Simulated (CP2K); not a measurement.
**C4H8 (isobutene): revPBE-D3(BJ)/TZV2P-MOLOPT-PBE-GTH (core potential)**

What is the energy change on altering one bond length of C4H8 (isobutene) at revPBE-D3(BJ)/TZV2P-MOLOPT-PBE-GTH (core potential)? 

The calculation is run with CP2K 2026.2.

**Measured values to compare with.**

From NIST CCCBDB, for the gas: dipole moment 0.5 D.

The runs below are set against these values where they give the same quantity.

**1. The molecule**

C4H8: 12 atoms, total charge 0, spin state singlet. SMILES: `C=C(C)C`. Geometry: relaxed at PBE0-D4/def2-TZVP.

Bond lengths: C1–C2 1.329 Å, C2–C3 1.496 Å, C2–C4 1.496 Å, C1–H5 1.085 Å, C1–H6 1.085 Å, C3–H7 1.095 Å, C3–H8 1.091 Å, C3–H9 1.095 Å, C4–H10 1.095 Å, C4–H11 1.091 Å, C4–H12 1.095 Å. Some angles: C1–C2–C3 122.2°, C1–C2–C4 122.2°, C3–C2–C4 115.7°, C2–C1–H5 121.4°, C2–C1–H6 121.4°, C2–C3–H7 110.8°, C2–C3–H8 111.8°, C2–C3–H9 110.8°, C2–C4–H10 110.8°, C2–C4–H11 111.8°.

**2. The energy at revPBE-D3(BJ)/TZV2P-MOLOPT-PBE-GTH (core potential)**

molecule.inp reads:

```
&GLOBAL
 PROJECT molecule
 RUN_TYPE ENERGY
 PRINT_LEVEL MEDIUM
&END GLOBAL

&FORCE_EVAL
 METHOD QS
 &DFT
  BASIS_SET_FILE_NAME BASIS_MOLOPT_UZH
  POTENTIAL_FILE_NAME POTENTIAL_UZH
  &QS
   METHOD GPW
   EPS_DEFAULT 1.0E-10
  &END QS
  ! real-space grids
  &MGRID
   CUTOFF 400
   REL_CUTOFF 50
   NGRIDS 4
  &END MGRID
  ! no periodic images
  &POISSON
   PERIODIC NONE
   POISSON_SOLVER MULTIPOLE
  &END POISSON
  ! SCF settings
  &SCF
   SCF_GUESS ATOMIC
   EPS_SCF 1.0E-06
   MAX_SCF 150
   ADDED_MOS 10
   &DIAGONALIZATION
    ALGORITHM STANDARD
   &END DIAGONALIZATION
   &MIXING
    METHOD BROYDEN_MIXING
    ALPHA 0.2
    NBUFFER 4
   &END MIXING
  &END SCF
  ! functional
  &XC
   &XC_FUNCTIONAL
    &PBE
     PARAMETRIZATION REVPBE
    &END PBE
   &END XC_FUNCTIONAL
   &VDW_POTENTIAL
    POTENTIAL_TYPE PAIR_POTENTIAL
    &PAIR_POTENTIAL
     TYPE DFTD3(BJ)
     PARAMETER_FILE_NAME dftd3.dat
     REFERENCE_FUNCTIONAL revPBE
     R_CUTOFF 15
    &END PAIR_POTENTIAL
   &END VDW_POTENTIAL
  &END XC
  ! extra output
  &PRINT
   &MOMENTS
    PERIODIC F
    REFERENCE COM
    MAX_MOMENT 1
   &END MOMENTS
   &MO ON
    ENERGIES T
    OCCUPATION_NUMBERS T
    NDIGITS 6
    &EACH
     QS_SCF 0
    &END EACH
    ADD_LAST NUMERIC
   &END MO
   &HIRSHFELD OFF
   &END HIRSHFELD
  &END PRINT
 &END DFT
 &SUBSYS
  &CELL
   ABC 9.3 10.7 11.2
   PERIODIC NONE
  &END CELL
  &COORD
   C      3.810410     6.555030     5.358915
   C      4.304420     5.340240     5.574825
   C      4.437490     4.767780     6.950195
   C      4.763630     4.457470     4.458175
   H      3.719050     6.958690     4.356445
   H      3.480430     7.185320     6.177505
   H      3.867860     3.836640     7.040115
   H      4.085340     5.461840     7.714115
   H      5.481160     4.515840     7.166735
   H      4.206190     3.514680     4.454045
   H      4.638830     4.935370     3.485885
   H      5.819570     4.193690     4.580705
  &END COORD
  &KIND C
   BASIS_SET TZV2P-MOLOPT-PBE-GTH-q4
   POTENTIAL GTH-PBE-q4
  &END KIND
  &KIND H
   BASIS_SET TZV2P-MOLOPT-PBE-GTH-q1
   POTENTIAL GTH-PBE-q1
  &END KIND
 &END SUBSYS
&END FORCE_EVAL
```

The run is started by

```console
$ OMP_NUM_THREADS=1 cp2k.psmp -i molecule.inp > molecule.out 2>&1
```

The log of the run:

```text
CP2K| version string:                                       CP2K version 2026.2
[...]
 GLOBAL| Method name                                                        CP2K
[...]
 GLOBAL| Run type                                                         ENERGY
[...]
 DFT| Spin restricted Kohn-Sham (RKS) calculation                            RKS
 DFT| Multiplicity                                                             1
[...]
 DFT| Charge                                                                   0
[...]
 FUNCTIONAL| PBE:
[...]
 QS| Method:                                                                 GPW
[...]
 QS| Density cutoff [a.u.]:                                                200.0
[...]
 QS| Relative density cutoff [a.u.]:                                        25.0
[...]
                             - Atoms:                                         12
[...]
                             - Spherical basis functions:                    228
[...]
 Number of electrons:                                                         24
[...]
     1 NoMix/Diag. 0.20E+00    1.6     0.84311623       -26.8861089855 -2.69E+01
[...]
    43 Broy./Diag. 0.20E+00    2.1     0.00000067       -27.5741145310 -1.00E-06
  *** SCF run converged in    43 steps ***
[...]
  Overlap energy of the core charge distribution:               0.00000352696132
  Self energy of the core charge distribution:                -64.57729166324559
  Core Hamiltonian energy:                                     20.83389715358352
  Hartree energy:                                              26.11637581367694
  Exchange-correlation energy:                                 -9.92633987513587
  Dispersion energy:                                           -0.02075948688481
  Total energy:                                               -27.57411453104449
[...]
                     Mulliken Population Analysis
 #  Atom  Element  Kind  Atomic population                           Net charge
       1     C        1          4.104857                             -0.104857
       2     C        1          3.523361                              0.476639
       3     C        1          3.949132                              0.050868
       4     C        1          3.949438                              0.050562
       5     H        2          1.052340                             -0.052340
       6     H        2          1.052332                             -0.052332
       7     H        2          1.063002                             -0.063002
       8     H        2          1.058701                             -0.058701
       9     H        2          1.062743                             -0.062743
      10     H        2          1.062972                             -0.062972
      11     H        2          1.058576                             -0.058576
      12     H        2          1.062545                             -0.062545
[...]
  Dipole moment [Debye]
    X=  0.2297765E+00 Y= -0.5523649E+00 Z=  0.9708122E-01  Total=      0.6060767
 ENERGY| Total FORCE_EVAL ( QS ) energy [hartree]            -27.574114531044494
[...]
```

Run time: 91 s. Hardware: 1 thread of Arm Neoverse V1, shared host; peak memory 1.3 GiB.

**3. The distorted shape, same level**

gas.inp reads:

```
&FORCE_EVAL
  METHOD QS
  &DFT
    BASIS_SET_FILE_NAME BASIS_MOLOPT_UZH
    POTENTIAL_FILE_NAME POTENTIAL_UZH
    &QS
      METHOD GPW
      EPS_DEFAULT 1.0E-10
    &END QS
    &MGRID
      CUTOFF 400
      REL_CUTOFF 50
      NGRIDS 4
    &END MGRID
    &POISSON
      PERIODIC NONE
      POISSON_SOLVER MULTIPOLE
    &END POISSON
    &SCF
      SCF_GUESS ATOMIC
      EPS_SCF 1.0E-06
      MAX_SCF 80
      ADDED_MOS 10
      &DIAGONALIZATION
        ALGORITHM STANDARD
      &END DIAGONALIZATION
      &MIXING
        METHOD DIRECT_P_MIXING
        ALPHA 0.4
      &END MIXING
    &END SCF
    &XC
      &XC_FUNCTIONAL
        &PBE
          PARAMETRIZATION REVPBE
        &END PBE
      &END XC_FUNCTIONAL
      &VDW_POTENTIAL
        POTENTIAL_TYPE PAIR_POTENTIAL
        &PAIR_POTENTIAL
          TYPE DFTD3(BJ)
          PARAMETER_FILE_NAME dftd3.dat
          REFERENCE_FUNCTIONAL revPBE
          R_CUTOFF 15
        &END PAIR_POTENTIAL
      &END VDW_POTENTIAL
    &END XC
    &PRINT
      &MOMENTS
        PERIODIC F
        REFERENCE COM
        MAX_MOMENT 1
      &END MOMENTS
      &MO ON
        ENERGIES T
        OCCUPATION_NUMBERS T
        NDIGITS 6
        &EACH
          QS_SCF 0
        &END EACH
        ADD_LAST NUMERIC
      &END MO
      &HIRSHFELD OFF
      &END HIRSHFELD
    &END PRINT
  &END DFT
  &SUBSYS
    &CELL
      ABC 9.5 10.9 11.6
      PERIODIC NONE
    &END CELL
    &COORD
      C     -0.711887     1.676319     0.084115
      C     -0.217877     0.461529     0.300025
      C     -0.084807    -0.110931     1.675395
      C      0.379100    -0.686080    -1.151630
      H     -0.803247     2.079979    -0.918355
      H     -1.041867     2.306609     0.902705
      H     -0.654437    -1.042071     1.765315
      H     -0.436957     0.583129     2.439315
      H      0.958863    -0.362871     1.891935
      H     -0.178340    -1.628870    -1.155760
      H      0.254300    -0.208180    -2.123920
      H      1.435040    -0.949860    -1.029100
    &END COORD
    &TOPOLOGY
      &CENTER_COORDINATES
      &END CENTER_COORDINATES
    &END TOPOLOGY
    &KIND C
      BASIS_SET TZV2P-MOLOPT-PBE-GTH-q4
      POTENTIAL GTH-PBE-q4
    &END KIND
    &KIND H
      BASIS_SET TZV2P-MOLOPT-PBE-GTH-q1
      POTENTIAL GTH-PBE-q1
    &END KIND
  &END SUBSYS
&END FORCE_EVAL

&GLOBAL
  PROJECT_NAME gas
  RUN_TYPE ENERGY
  PRINT_LEVEL MEDIUM
&END GLOBAL
```

The run is started by

```console
$ OMP_NUM_THREADS=1 cp2k.psmp gas.inp > gas.out
```

The log of the run (excerpt; [...] marks lines left out):

```text
CP2K| version string:                                       CP2K version 2026.2
[...]
 GLOBAL| Method name                                                        CP2K
[...]
 GLOBAL| Run type                                                         ENERGY
[...]
 DFT| Spin restricted Kohn-Sham (RKS) calculation                            RKS
 DFT| Multiplicity                                                             1
[...]
 DFT| Charge                                                                   0
[...]
 FUNCTIONAL| PBE:
[...]
 QS| Method:                                                                 GPW
[...]
 QS| Density cutoff [a.u.]:                                                200.0
[...]
 QS| Relative density cutoff [a.u.]:                                        25.0
[...]
                             - Atoms:                                         12
[...]
                             - Spherical basis functions:                    228
[...]
 Number of electrons:                                                         24
[...]
     1 P_Mix/Diag. 0.40E+00    1.7     0.83846809       -26.7269178367 -2.67E+01
[...]
    15 DIIS/Diag.  0.30E-06    1.9     0.00000036       -27.5251229568 -9.66E-13
  *** SCF run converged in    15 steps ***
[...]
  Overlap energy of the core charge distribution:               0.00000350679042
  Self energy of the core charge distribution:                -64.57729166324559
  Core Hamiltonian energy:                                     20.44622107110640
  Hartree energy:                                              26.42179298325206
  Exchange-correlation energy:                                 -9.79659342541342
  Dispersion energy:                                           -0.01925542924114
  Total energy:                                               -27.52512295675126
[...]
                     Mulliken Population Analysis
 #  Atom  Element  Kind  Atomic population                           Net charge
       1     C        1          4.105203                             -0.105203
       2     C        1          3.697583                              0.302417
       3     C        1          3.952274                              0.047726
[...]
  Dipole moment [Debye]
    X=  0.1515422E+00 Y= -0.3973580E+00 Z=  0.2503764E+00  Total=      0.4935045
 ENERGY| Total FORCE_EVAL ( QS ) energy [hartree]            -27.525122956751265
[...]
```

Wall time 29 s (1 thread of Arm Neoverse V1, shared host); peak memory 0.96 GiB.

**4. Results**

At revPBE-D3(BJ)/TZV2P-MOLOPT-PBE-GTH (core potential):

| quantity | value |
| --- | --- |
| first shape: total energy | -27.57411 Eh |
| first shape: dipole moment | 0.61 D |
| first shape: HOMO energy | -5.82 eV |
| first shape: LUMO energy | -0.31 eV |
| first shape: HOMO–LUMO gap | 5.51 eV |
| first shape: dispersion energy | -54.50 kJ/mol |
| distorted shape: total energy | -27.52512 Eh |
| distorted shape: dipole moment | 0.49 D |
| distorted shape: HOMO energy | -6.04 eV |
| distorted shape: LUMO energy | -0.34 eV |
| distorted shape: HOMO–LUMO gap | 5.69 eV |
| distorted shape: dispersion energy | -50.56 kJ/mol |
| energy change with the C2–C4 bond stretched from 1.496 to 1.944 Å | 1.333 eV |

With the C2–C4 bond stretched from 1.496 to 1.944 Å the energy rises by 1.33 eV (129 kJ/mol). The first shape isn't relaxed at this level, so the change isn't measured from a minimum. The measured dipole moment is 0.50 D (NIST CCCBDB); the computed value is 0.11 D (21 %) too high.
